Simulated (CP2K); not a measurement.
# C3H3NO (oxazole): BLYP-D3(BJ)/DZVP-MOLOPT-SR-GTH (core potential)

Aim: the vertical ionisation energy of C3H3NO (oxazole) at BLYP-D3(BJ)/DZVP-MOLOPT-SR-GTH (core potential), from 2 runs. 

The results are computed with CP2K 2026.2.

**The experiment to reproduce.**

From NIST CCCBDB, for the gas: dipole moment 1.5 D.

The results are compared with them further down.

## Step 1: The structure to begin with

C3H3NO: 8 atoms, total charge 0, spin state singlet. As SMILES, `c1cocn1`. The coordinates come from a PBE0-D4/def2-TZVP relaxation.

Bond lengths: C1–C2 1.348 Å, C2–O3 1.358 Å, O3–C4 1.344 Å, C1–N5 1.382 Å, C4–N5 1.285 Å, C1–H6 1.078 Å, C2–H7 1.076 Å, C4–H8 1.079 Å. Some angles: C1–C2–O3 107.9°, C2–C1–N5 109.0°, C2–O3–C4 104.3°, O3–C4–N5 114.7°, C1–N5–C4 104.2°, C1–C2–H7 135.2°, O3–C2–H7 117.0°, C2–C1–H6 129.0°, N5–C1–H6 122.1°, O3–C4–H8 116.9°.

## Step 2: A single-point energy at BLYP-D3(BJ)/DZVP-MOLOPT-SR-GTH (core potential)

File gas.inp:

```
&GLOBAL
 PROJECT_NAME gas
 RUN_TYPE ENERGY
 PRINT_LEVEL MEDIUM
&END GLOBAL
&FORCE_EVAL
 METHOD QUICKSTEP
 &DFT
  BASIS_SET_FILE_NAME BASIS_MOLOPT
  POTENTIAL_FILE_NAME GTH_POTENTIALS
  &QS
   METHOD GPW
   EPS_DEFAULT 1.0E-10
  &END QS
  &MGRID
   CUTOFF 400
   REL_CUTOFF 50
   NGRIDS 4
  &END MGRID
  &POISSON
   PERIODIC NONE
   POISSON_SOLVER MULTIPOLE
  &END POISSON
  &SCF
   SCF_GUESS ATOMIC
   EPS_SCF 1.0E-06
   MAX_SCF 40
   &OT
    MINIMIZER DIIS
    PRECONDITIONER FULL_SINGLE_INVERSE
   &END OT
   &OUTER_SCF
    EPS_SCF 1.0E-06
    MAX_SCF 10
   &END OUTER_SCF
  &END SCF
  &XC
   &XC_FUNCTIONAL BLYP
   &END XC_FUNCTIONAL
   &VDW_POTENTIAL
    POTENTIAL_TYPE PAIR_POTENTIAL
    &PAIR_POTENTIAL
     TYPE DFTD3(BJ)
     PARAMETER_FILE_NAME dftd3.dat
     REFERENCE_FUNCTIONAL BLYP
     R_CUTOFF 15
    &END PAIR_POTENTIAL
   &END VDW_POTENTIAL
  &END XC
  &PRINT
   &MOMENTS
    PERIODIC F
    REFERENCE COM
    MAX_MOMENT 1
   &END MOMENTS
   &MO_CUBES
    NLUMO 3
    NHOMO -1
    WRITE_CUBE F
   &END MO_CUBES
   &HIRSHFELD OFF
   &END HIRSHFELD
  &END PRINT
 &END DFT
 &SUBSYS
  &CELL
   ABC 10.4 10.7 8.5
   PERIODIC NONE
  &END CELL
  &COORD
   UNIT bohr
   C     -0.1169740     1.7566894     0.7475757
   C      1.8961512     0.3709532     0.0266451
   O      1.0272551    -1.8727186    -0.8685181
   C     -1.4970410    -1.7092573    -0.6334362
   N     -2.2943165     0.3834254     0.3076474
   H     -0.1630834     3.6299749     1.5461739
   H      3.9100323     0.6523335     0.0137950
   H     -2.5874130    -3.3194929    -1.2455185
  &END COORD
  &TOPOLOGY
   &CENTER_COORDINATES
   &END CENTER_COORDINATES
  &END TOPOLOGY
  &KIND C
   BASIS_SET DZVP-MOLOPT-SR-GTH-q4
   POTENTIAL GTH-BLYP-q4
  &END KIND
  &KIND O
   BASIS_SET DZVP-MOLOPT-SR-GTH-q6
   POTENTIAL GTH-BLYP-q6
  &END KIND
  &KIND N
   BASIS_SET DZVP-MOLOPT-SR-GTH-q5
   POTENTIAL GTH-BLYP-q5
  &END KIND
  &KIND H
   BASIS_SET DZVP-MOLOPT-SR-GTH-q1
   POTENTIAL GTH-BLYP-q1
  &END KIND
 &END SUBSYS
&END FORCE_EVAL
```

Launch:

```sh
$ OMP_NUM_THREADS=1 cp2k.psmp -i gas.inp -o gas.out
```

What it wrote:

```text
CP2K| version string:                                       CP2K version 2026.2
 CP2K| Input file name                                                   gas.inp

 GLOBAL| Basis set file name                                        BASIS_MOLOPT
 GLOBAL| Potential file name                                      GTH_POTENTIALS
 GLOBAL| Coordinate file name                                      __STD_INPUT__
 GLOBAL| Method name                                                        CP2K
 GLOBAL| Project name                                                        gas
 GLOBAL| Run type                                                         ENERGY
 GLOBAL| FFT library                                                       FFTW3
 GLOBAL| Diagonalization library                                       ScaLAPACK
 GLOBAL| Global print level                                               MEDIUM
 GLOBAL| Total number of message passing processes                             1
 GLOBAL| Number of threads for this process                                    1
 GLOBAL| CPU model name                                                  UNKNOWN

 CELL| Volume [angstrom^3]:                                           945.880000
 CELL| Vector a [angstrom]:      10.400     0.000     0.000   |a| =    10.400000
 CELL| Vector b [angstrom]:       0.000    10.700     0.000   |b| =    10.700000
 CELL| Vector c [angstrom]:       0.000     0.000     8.500   |c| =     8.500000
 CELL| Angle (b,c), alpha [degree]:                                    90.000000
 CELL| Angle (a,c), beta  [degree]:                                    90.000000
 CELL| Angle (a,b), gamma [degree]:                                    90.000000
 CELL| Numerically orthorhombic:                                             YES
 CELL| Periodicity                                                          NONE

 GENERATE|  Preliminary Number of Bonds generated:                             0
 GENERATE|  Achieved consistency in connectivity generation.

 PW_GRID| Information for grid number                                          1
 PW_GRID| Cutoff [a.u.]                                                     27.8
 PW_GRID| spherical cutoff:                                                   NO
 PW_GRID|   Bounds   1              0      49                Points:          50
 PW_GRID|   Bounds   2              0      49                Points:          50
 PW_GRID|   Bounds   3              0      49                Points:          50
 PW_GRID| Volume element (a.u.^3)  0.5106E-01     Volume (a.u.^3)      6383.1147
 PW_GRID| Grid span                                                    HALFSPACE

 DFT| Spin restricted Kohn-Sham (RKS) calculation                            RKS
 DFT| Multiplicity                                                             1
 DFT| Number of spin states                                                    1
 DFT| Charge                                                                   0
 DFT| Self-interaction correction (SIC)                                       NO
 DFT| Cutoffs: density                                              1.000000E-10
 DFT|          gradient                                             1.000000E-10
 DFT|          tau                                                  1.000000E-10
 DFT|          cutoff_smoothing_range                               0.000000E+00
 DFT| XC density smoothing                                                  NONE
 DFT| XC derivatives                                                          PW

 FUNCTIONAL| BECKE88:
 FUNCTIONAL| LYP:

 vdW POTENTIAL|                                                   Pair Potential
 vdW POTENTIAL|          DFT-D3 (Version 3.1)
 vdW POTENTIAL|          Potential Form: S. Grimme et al, JCP 132: 154104 (2010)
 vdW POTENTIAL|          BJ Damping: S. Grimme et al, JCC 32: 1456 (2011)
 vdW POTENTIAL|          Cutoff Radius [Bohr]:                             28.35
 vdW POTENTIAL|          s6 Scaling Factor:                               1.0000
 vdW POTENTIAL|          a1 Damping Factor:                               0.4298
 vdW POTENTIAL|          s8 Scaling Factor:                               2.6996
 vdW POTENTIAL|          a2 Damping Factor:                               4.2359
 vdW POTENTIAL|          Cutoff for CN calculation:                   0.1000E-05

 QS| Method:                                                                 GPW
 QS| Density plane wave grid type                        NON-SPHERICAL FULLSPACE
 QS| Number of grid levels:                                                    4
 QS| Density cutoff [a.u.]:                                                200.0
 QS| Multi grid cutoff [a.u.]: 1) grid level                               200.0
 QS|                           2) grid level                                66.7
 QS|                           3) grid level                                22.2
 QS|                           4) grid level                                 7.4
 QS| Grid level progression factor:                                          3.0
 QS| Relative density cutoff [a.u.]:                                        25.0
 QS| Interaction thresholds: eps_pgf_orb:                                1.0E-05
 QS|                         eps_filter_matrix:                          0.0E+00
 QS|                         eps_core_charge:                            1.0E-12
 QS|                         eps_rho_gspace:                             1.0E-10
 QS|                         eps_rho_rspace:                             1.0E-10
 QS|                         eps_gvg_rspace:                             1.0E-05
[... 173 lines left out ...]
  Step     Update method      Time    Convergence         Total energy    Change
[... 1 line left out ...]
  Decoupling Energy:                                               0.0008195035
[... 1 line left out ...]
  Decoupling Energy:                                               0.0005611190
[... 1 line left out ...]
  Decoupling Energy:                                               0.0003985599
[... 1 line left out ...]
  Decoupling Energy:                                               0.0003467421
[... 1 line left out ...]
  Decoupling Energy:                                               0.0001911611
[... 1 line left out ...]
  Decoupling Energy:                                               0.0000329246
[... 1 line left out ...]
  Decoupling Energy:                                               0.0000638793
[... 1 line left out ...]
  Decoupling Energy:                                               0.0001876585
[... 1 line left out ...]
  Decoupling Energy:                                               0.0001145944
[... 1 line left out ...]
  Decoupling Energy:                                               0.0000984524
[... 1 line left out ...]
  Decoupling Energy:                                               0.0001086750
[... 1 line left out ...]
  Decoupling Energy:                                               0.0000922304
[... 1 line left out ...]
  Decoupling Energy:                                               0.0001000946
[... 1 line left out ...]
  Decoupling Energy:                                               0.0001003716
[... 1 line left out ...]
  Decoupling Energy:                                               0.0001026547
[... 1 line left out ...]
  Decoupling Energy:                                               0.0001037062
[... 1 line left out ...]
  Decoupling Energy:                                               0.0001053446
[... 1 line left out ...]
  Decoupling Energy:                                               0.0001060121
[... 1 line left out ...]
  Decoupling Energy:                                               0.0001065214
[... 1 line left out ...]
  Decoupling Energy:                                               0.0001070589
[... 1 line left out ...]
  Decoupling Energy:                                               0.0001072782
[... 1 line left out ...]
  Decoupling Energy:                                               0.0001075334
[... 1 line left out ...]
  Decoupling Energy:                                               0.0001077044
[... 1 line left out ...]
  Decoupling Energy:                                               0.0001077833
[... 1 line left out ...]
  Decoupling Energy:                                               0.0001078700
[... 1 line left out ...]
  Decoupling Energy:                                               0.0001079189
[... 1 line left out ...]
  Decoupling Energy:                                               0.0001079592
    27 OT DIIS     0.80E-01    0.8     0.00001724       -44.6847569975 -1.10E-07
  Decoupling Energy:                                               0.0001080121
    28 OT DIIS     0.80E-01    0.8     0.00001298       -44.6847570563 -5.88E-08
  Decoupling Energy:                                               0.0001080277
    29 OT DIIS     0.80E-01    0.8     0.00000994       -44.6847570860 -2.97E-08
  Decoupling Energy:                                               0.0001080510
    30 OT DIIS     0.80E-01    0.8     0.00000804       -44.6847570998 -1.37E-08
  Decoupling Energy:                                               0.0001080603
    31 OT DIIS     0.80E-01    0.8     0.00000614       -44.6847571104 -1.07E-08
  Decoupling Energy:                                               0.0001080594
    32 OT DIIS     0.80E-01    0.8     0.00000491       -44.6847571153 -4.85E-09
  Decoupling Energy:                                               0.0001080602
    33 OT DIIS     0.80E-01    0.8     0.00000397       -44.6847571185 -3.25E-09
  Decoupling Energy:                                               0.0001080531
    34 OT DIIS     0.80E-01    0.8     0.00000289       -44.6847571214 -2.85E-09
  Decoupling Energy:                                               0.0001080483
    35 OT DIIS     0.80E-01    0.8     0.00000225       -44.6847571228 -1.40E-09
  Decoupling Energy:                                               0.0001080440
    36 OT DIIS     0.80E-01    0.8     0.00000167       -44.6847571238 -1.04E-09
  Decoupling Energy:                                               0.0001080383
    37 OT DIIS     0.80E-01    0.8     0.00000130       -44.6847571244 -5.52E-10
  Decoupling Energy:                                               0.0001080362
    38 OT DIIS     0.80E-01    0.8     0.00000106       -44.6847571247 -2.60E-10
  Decoupling Energy:                                               0.0001080326
    39 OT DIIS     0.80E-01    0.8     0.00000085       -44.6847571249 -2.07E-10

  *** SCF run converged in    39 steps ***

  Electronic density on regular grids:        -25.9999999990        0.0000000010
  Core density on regular grids:               25.9999999984       -0.0000000016
  Total charge density on r-space grids:       -0.0000000006
  Total charge density g-space grids:          -0.0000000006

  Overlap energy of the core charge distribution:               0.00000223126320
  Self energy of the core charge distribution:               -110.93546173293095
  Core Hamiltonian energy:                                     33.49070659365849
  Hartree energy:                                              45.00099134621973
  Exchange-correlation energy:                                -12.22955643673283
  Dispersion energy:                                           -0.01143912633945

  Total energy:                                               -44.68475712486179

  outer SCF iter =    1 RMS gradient =   0.85E-06 energy =        -44.6847571249
  outer SCF loop converged in   1 iterations or   39 steps

 !-----------------------------------------------------------------------------!
                     Mulliken Population Analysis

 #  Atom  Element  Kind  Atomic population                           Net charge
       1     C        1          3.995931                              0.004069
       2     C        1          3.947234                              0.052766
       3     O        2          6.102429                             -0.102429
[... 4 lines of this table left out ...]
       8     H        4          0.943734                              0.056266
 # Total charge                             26.000000                 -0.000000

 !-----------------------------------------------------------------------------!

 ELECTRIC/MAGNETIC MOMENTS
  Reference Point [Bohr]              9.00391936      9.68552441      7.77126968
  Charges
    Electronic=    -26.00000000    Core=    26.00000000    Total=    -0.00000000
  Dipoles are based on the traditional operator.
  Dipole moment [Debye]
    X=  0.1566745E+01 Y= -0.1766300E+00 Z= -0.1790543E+00  Total=      1.5868045

  Eigenvalues of the occupied subspace spin            1
 ---------------------------------------------
      -1.05065075     -0.84161473     -0.69565120     -0.56980802
      -0.53867132     -0.49073761     -0.42541395     -0.41207831
      -0.38228828     -0.35122120     -0.28639418     -0.24573709
      -0.22159366
 Fermi Energy [eV] :   -6.029870

  Using OT eigensolver for additional unoccupied orbitals spin            1
  Lowest Eigenvalues of the unoccupied subspace spin            1
 -----------------------------------------------------
 OT| Eigensolver reached convergence in 81 iterations
      -0.03226247      0.01840541      0.10304490

 HOMO - LUMO gap [eV] :    5.151964

 ENERGY| Total FORCE_EVAL ( QS ) energy [hartree]            -44.684757124861790

 MEMORY| Estimated peak process memory [MiB]                                 799

 -------------------------------------------------------------------------------
 ----                             MULTIGRID INFO                            ----
 -------------------------------------------------------------------------------
 count for grid        1:          19605          cutoff [a.u.]          200.00
 count for grid        2:           8122          cutoff [a.u.]           66.67
 count for grid        3:           4524          cutoff [a.u.]           22.22
 count for grid        4:           1315          cutoff [a.u.]            7.41
 total gridlevel count  :          33566

 -------------------------------------------------------------------------------
 -                                                                             -
 -                                T I M I N G                                  -
 -                                                                             -
 -------------------------------------------------------------------------------
 SUBROUTINE                       CALLS  ASD         SELF TIME        TOTAL TIME
                                MAXIMUM       AVERAGE  MAXIMUM  AVERAGE  MAXIMUM
 CP2K                                 1  1.0    0.082    0.082   32.074   32.074
 qs_energies                          1  2.0    0.000    0.000   31.629   31.629
 scf_env_do_scf                       1  3.0    0.000    0.000   31.065   31.065
 scf_env_do_scf_inner_loop           39  4.0    0.003    0.003   30.350   30.350
 qs_ks_update_qs_env                 40  5.0    0.000    0.000   25.483   25.483
 rebuild_ks_matrix                   39  6.0    0.000    0.000   25.481   25.481
 qs_ks_build_kohn_sham_matrix        39  7.0    0.004    0.004   25.481   25.481
 fft_wrap_pw1pw2                    669 10.3    0.010    0.010   20.745   20.745
 fft_wrap_pw1pw2_200                432 11.8    0.134    0.134   20.084   20.084
 qs_vxc_create                       39  8.0    0.001    0.001   18.170   18.170
 xc_vxc_pw_create                    39  9.0    0.320    0.320   18.170   18.170
 fft3d_s                            670 12.3   12.613   12.613   12.621   12.621
 xc_pw_derive                       234 11.0    0.002    0.002   12.205   12.205
 xc_pw_divergence                    39 10.0    0.001    0.001    9.195    9.195
 xc_rho_set_and_dset_create          39 10.0    1.011    1.011    8.540    8.540
 -------------------------------------------------------------------------------

 -------------------------------------------------------------------------------
```

Wall time 32 s (1 thread of Arm Neoverse V2, shared host); peak memory 0.78 GiB.

[end of part 1 of 2]
